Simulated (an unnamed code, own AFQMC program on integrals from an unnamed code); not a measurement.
# N2H+ (triplet): AFQMC on the coupled-cluster ladder, aug-cc-pVDZ, part 2 of 2

unnamed code, Gaussian basis, and an in-house AFQMC program on its integrals; all values are calculated; aug-cc-pVDZ, frozen cores. The steps go on from the part before.

**10. CCSD(T) on UHF**

in.yaml reads:

```yaml
crystal:
  periodic: [false, false, false]
  atoms:
    - {symbol: N, position_ang: [0.000000, -0.129220, 0.530635]}
    - {symbol: N, position_ang: [0.000000, 0.078417, -0.615382]}
    - {symbol: H, position_ang: [0.000000, 0.705987, 1.177680]}
basis:
  gaussian: {orbitals: "def2-TZVPPD.json"}
total_charge: 1
magnetization: {spin_polarized: true, initial_magnetization: 2}
correlation: {method: ccsd_t, electrons: outside_noble_gas}
```

Run with:

```bash
$ dft run in.yaml --threads 1 --pin off --events-out ev --progress --plain --max-ram 24576MiB --backend cuda --devices 0, --max-vram 18GiB
```

The log of the run:

```text
Functional definition: HF
  name "HF"
  cite "Fock, Z. Phys. 61, 126 (1930) doi:10.1007/BF01340294"
  parent pbe
  exchange = exact_x
  correlation = 0
567 factors; integrals over basis functions are off by at most 1.4e-3 eV
mean field evaluation 1: about -2963.9808 eV, gradient 1.7e1 eV
mean field evaluation 2: about -2963.9829 eV, gradient 1.7e1 eV
mean field evaluation 4: about -2965.5239 eV, gradient 3.7e0 eV
mean field evaluation 8: about -2965.8678 eV, gradient 1.2e0 eV
mean field evaluation 16: about -2966.1463 eV, gradient 8.1e-1 eV
mean field evaluation 32: about -2966.1009 eV, gradient 5.3e-1 eV
mean field evaluation 64: about -2965.7407 eV, gradient 1.4e-3 eV
mean field evaluation 96: about -2963.3774 eV, gradient 1.2e1 eV
mean field evaluation 128: about -2964.7179 eV, gradient 2.6e0 eV
mean field evaluation 160: about -2964.8253 eV, gradient 6.3e-3 eV
mean field evaluation 192: about -2956.2587 eV, gradient 6.4e0 eV
mean field evaluation 224: about -2965.4034 eV, gradient 8.2e-4 eV
mean field evaluation 256: about -2963.4467 eV, gradient 4.1e0 eV
mean field evaluation 288: about -2965.8974 eV, gradient 5.5e0 eV
mean field evaluation 320: about -2964.2201 eV, gradient 5.3e-1 eV
mean field evaluation 352: about -2964.1108 eV, gradient 1.0e0 eV
mean field evaluation 384: about -2963.5988 eV, gradient 8.9e-3 eV
mean field -2966.15564791 eV, -109.0042095280 hartree, gradient 2.5e-6 eV, S^2 2.031048; 17 other end points of the search recorded, 0 dependent functions left out
determinant -2966.15564791 eV, -109.0042095280 hartree, with singles and doubles -2975.19418317 eV, -109.3363695726 hartree
determinant -2965.74067034 eV, -108.9889593837 hartree, with singles and doubles -2975.04543095 eV, -109.3309030293 hartree
determinant -2965.40340328 eV, -108.9765650478 hartree, with singles and doubles -2974.15156251 eV, -109.2980539700 hartree
determinant -2964.82529752 eV, -108.9553200530 hartree, with singles and doubles -2973.56538787 eV, -109.2765124492 hartree
determinant -2964.23094669 eV, -108.9334780629 hartree, with singles and doubles -2973.68625284 eV, -109.2809541550 hartree
determinant -2964.17827697 eV, -108.9315424865 hartree, with singles and doubles -2973.01561902 eV, -109.2563088167 hartree
determinant -2963.59876771 eV, -108.9102459140 hartree, with singles and doubles -2972.79092141 eV, -109.2480513317 hartree
determinant -2963.36742307 eV, -108.9017441551 hartree, with singles and doubles -2973.05208857 eV, -109.2576490478 hartree
determinant -2966.15564791 eV, -109.0042095280 hartree, with singles and doubles -2975.22559855 eV, -109.3375240665 hartree
determinant -2965.74067034 eV, -108.9889593837 hartree, with singles and doubles -2975.13191228 eV, -109.3340811596 hartree
2 core orbitals not correlated: weight in the atoms' cores, before any rotation towards them, 1.000 or more for the frozen orbitals, at most 0.000 for the correlated occupied ones
reference -2966.15564791 eV, -109.0042095280 hartree; 6, 4 occupied and 83, 85 virtual orbitals, 567 factors
second order -8.08438875 eV of doubles, -0.00000000 eV of singles
cycle   1  -9.06994946 eV  change    1.2e-6 eV  update   2.6e-6
perturbative correction -0.43468318 eV, -0.0159743122 hartree
Total energy: -2975.66028054 eV, -109.3534983350 hartree
```

It took 22 s on 1 × NVIDIA H100 80GB HBM3 with 1 thread of AMD EPYC 7R13 (Zen 3), shared host; peak host memory 1.6 GiB.

From the report: ⟨S²⟩ of the determinant 2.031 (pure triplet: 2.00); correlation -9.5046 eV; T1 0.089; largest double amplitude 0.12.

**11. CCSD(T) on UHF**

Changes to in.yaml since step 10:

```diff
@@ -7,3 +7,3 @@
 basis:
-  gaussian: {orbitals: "def2-TZVPPD.json"}
+  gaussian: {orbitals: "def2-QZVPPD.json"}
 total_charge: 1
```

The command is unchanged.

The log of the run:

```text
Functional definition: HF
  name "HF"
  cite "Fock, Z. Phys. 61, 126 (1930) doi:10.1007/BF01340294"
  parent pbe
  exchange = exact_x
  correlation = 0
944 factors; integrals over basis functions are off by at most 1.1e-3 eV
mean field evaluation 1: about -2964.0181 eV, gradient 1.8e1 eV
mean field evaluation 2: about -2964.0221 eV, gradient 1.8e1 eV
mean field evaluation 4: about -2965.6426 eV, gradient 3.8e0 eV
mean field evaluation 8: about -2965.9886 eV, gradient 1.2e0 eV
mean field evaluation 16: about -2966.2714 eV, gradient 8.8e-1 eV
mean field evaluation 32: about -2966.2257 eV, gradient 5.3e-1 eV
mean field evaluation 64: about -2965.8660 eV, gradient 1.2e-2 eV
mean field evaluation 96: about -2966.2449 eV, gradient 1.9e0 eV
mean field evaluation 128: about -2966.2826 eV, gradient 6.8e-6 eV
mean field evaluation 160: about -2964.9495 eV, gradient 9.8e-2 eV
mean field evaluation 192: about -2961.7617 eV, gradient 1.8e1 eV
mean field evaluation 224: about -2965.5282 eV, gradient 2.8e-1 eV
mean field evaluation 256: about -2964.8267 eV, gradient 5.6e0 eV
mean field evaluation 288: about -2964.3079 eV, gradient 2.5e-4 eV
mean field evaluation 320: about -2966.2826 eV, gradient 9.2e-4 eV
mean field evaluation 352: about -2964.9444 eV, gradient 1.9e-1 eV
mean field evaluation 384: about -2954.9992 eV, gradient 1.2e1 eV
mean field evaluation 416: about -2965.8659 eV, gradient 4.1e-2 eV
mean field -2966.28261042 eV, -109.0088753143 hartree, gradient 6.8e-6 eV, S^2 2.031899; 17 other end points of the search recorded, 0 dependent functions left out
determinant -2966.28261042 eV, -109.0088753143 hartree, with singles and doubles -2975.91960693 eV, -109.3630284038 hartree
determinant -2965.86599142 eV, -108.9935648485 hartree, with singles and doubles -2975.75326685 eV, -109.3569155188 hartree
determinant -2965.53134649 eV, -108.9812668743 hartree, with singles and doubles -2974.89990412 eV, -109.3255550169 hartree
determinant -2964.95246765 eV, -108.9599934691 hartree, with singles and doubles -2974.30321150 eV, -109.3036269675 hartree
determinant -2964.35417561 eV, -108.9380066423 hartree, with singles and doubles -2974.40779779 eV, -109.3074704428 hartree
determinant -2964.30790225 eV, -108.9363061277 hartree, with singles and doubles -2973.75133660 eV, -109.2833459390 hartree
determinant -2963.72515328 eV, -108.9148904981 hartree, with singles and doubles -2973.49394840 eV, -109.2738870970 hartree
determinant -2963.49353072 eV, -108.9063785260 hartree, with singles and doubles -2973.78613761 eV, -109.2846248525 hartree
determinant -2966.28261042 eV, -109.0088753143 hartree, with singles and doubles -2975.84900769 eV, -109.3604339296 hartree
determinant -2965.86599142 eV, -108.9935648485 hartree, with singles and doubles -2975.75097952 eV, -109.3568314610 hartree
2 core orbitals not correlated: weight in the atoms' cores, before any rotation towards them, 1.000 or more for the frozen orbitals, at most 0.000 for the correlated occupied ones
reference -2966.28261042 eV, -109.0088753143 hartree; 6, 4 occupied and 151, 153 virtual orbitals, 944 factors
second order -8.68428044 eV of doubles, -0.00000000 eV of singles
cycle   1  -9.56639954 eV  change   -2.3e-6 eV  update   3.0e-6
perturbative correction -0.47430464 eV, -0.0174303738 hartree
Total energy: -2976.32331459 eV, -109.3778643869 hartree
```

It took 29 s on 1 × NVIDIA H100 80GB HBM3 with 1 thread of AMD EPYC 7R13 (Zen 3), shared host; peak host memory 1.6 GiB.

From the report: ⟨S²⟩ of the determinant 2.032 (pure triplet: 2.00); correlation -10.0407 eV; T1 0.088; largest double amplitude 0.12.

**12. Phaseless AFQMC, CISD trial on UHF**

It reads the integrals that the CCSD(T) run on this determinant wrote.

Run with:

```bash
$ afqmc ham --method phaseless --trial cisd --walkers 3400 --populations 20 --least-time 60 --time-step 0.005 --steps-per-block 50 --equilibration-blocks 28 --max-blocks 4000 --target-error 0.00019 --factor-cut 1e-05 --start spin_pure --seed 4143 --release-times 0.24,0.51,0.99,1.62,2.4 --release-step 0.03 --release-every 3 --taylor-order 6
```

The log of the run:

```text
orbitals 53  electrons 6 4  factors 428 of 545
reference energy -108.97498822 Eh
CCSD correlation -0.28561325 Eh in 20 cycles, weight of the determinant in the CISD state 0.7522
energy of the start -109.258861 Eh
 block  time / (1/Eh)  mean weight  energy / Eh
     1     0.250  1.0001  -109.258046
     2     0.500  1.0002  -109.262552
     3     0.750  0.9998  -109.264928
     4     1.000  0.9999  -109.266777
     5     1.250  1.0002  -109.268099
     6     1.500  1.0000  -109.270194
     7     1.750  0.9997  -109.270302
     8     2.000  0.9997  -109.271555
     9     2.250  1.0001  -109.272173
    10     2.500  1.0003  -109.271371
    13     3.250  0.9998  -109.271652
    17     4.250  0.9997  -109.271741
    21     5.250  1.0000  -109.272517
    25     6.250  0.9998  -109.274804
    29     7.250  1.0000  -109.274122
    33     8.250  1.0000  -109.272866
    37     9.250  0.9995  -109.272888
    41    10.250  0.9998  -109.273513
    45    11.250  1.0000  -109.275068
    49    12.250  0.9998  -109.275306
    53    13.250  1.0000  -109.271717
    57    14.250  0.9995  -109.273679
    61    15.250  1.0002  -109.274018
    65    16.250  1.0002  -109.272562
    69    17.250  0.9996  -109.276215
    73    18.250  1.0001  -109.273608
    77    19.250  1.0001  -109.273280
    81    20.250  0.9998  -109.271958
    85    21.250  0.9999  -109.273053
    89    22.250  1.0000  -109.273959
    93    23.250  1.0001  -109.273259
    97    24.250  1.0000  -109.274149
   101    25.250  1.0000  -109.275500
   105    26.250  1.0003  -109.272697
   109    27.250  1.0006  -109.275176
   113    28.250  1.0002  -109.273711
   117    29.250  1.0001  -109.274439
   121    30.250  0.9996  -109.271204
   125    31.250  0.9999  -109.273414
   129    32.250  0.9996  -109.274999
   133    33.250  1.0000  -109.271010
   137    34.250  0.9993  -109.272658
   141    35.250  1.0002  -109.274523
   145    36.250  1.0000  -109.273599
   149    37.250  0.9999  -109.272608
   153    38.250  1.0008  -109.274270
   157    39.250  0.9997  -109.273969
   161    40.250  0.9994  -109.274468
   165    41.250  0.9995  -109.273369
   169    42.250  0.9996  -109.273056
error from the spread of 20 populations
released: time / (1/Eh)  energy / Eh  error  mean overlap
  0.24  -109.274050  0.000137  0.9994
  0.51  -109.274775  0.000210  0.9977
  0.99  -109.275255  0.000203  0.9954
  1.62  -109.275918  0.000221  0.9893
  2.40  -109.276029  0.000248  0.9895
energy -109.273742 +/- 0.000214 Eh
```

Energy -2973.4900 ± 0.0058 eV. Caveats: constraint bias not in the error.

**13. All levels side by side**

On the UHF determinant, counted from CCSDT(Q) (a yardstick, not exact):

| level | energy (eV) | from CCSDT(Q) (kJ/mol) | statistical error (kJ/mol) |
| --- | --- | --- | --- |
| HF | -2965.3605 | +792.9 |  |
| MP2 | -2972.0406 | +148.4 |  |
| CCSD | -2973.1324 | +43.0 |  |
| CCSD(T) | -2973.4507 | +12.3 |  |
| CCSDT(Q) | -2973.5782 | 0.0 |  |
| Phaseless AFQMC, CISD trial, step 0.005, 3400 walkers | -2973.4900 | +8.5 | 0.6 |

The functionals' totals stand on their own zeros and serve differences with other points: PBE -2977.174 eV; r2SCAN -2978.893 eV; PBE0 -2977.025 eV; B3LYP -2980.318 eV; wB97M-V -2979.340 eV; B2PLYP -2977.693 eV.

**14. Results**

What follows sums up all 2 parts.

| quantity | value |
| --- | --- |
| CCSD(T) on UHF from CCSDT(Q) | +12.3 kJ/mol |
| Phaseless AFQMC, CISD trial on UHF from CCSDT(Q) | +8.5 ± 0.6 kJ/mol |

What this shows: On UHF the phaseless walk with the CISD trial lies +8.5 kJ/mol from CCSDT(Q), 15 times its error bar. Error bars are statistical and leave out the constraint, the time step and what remains of the start.
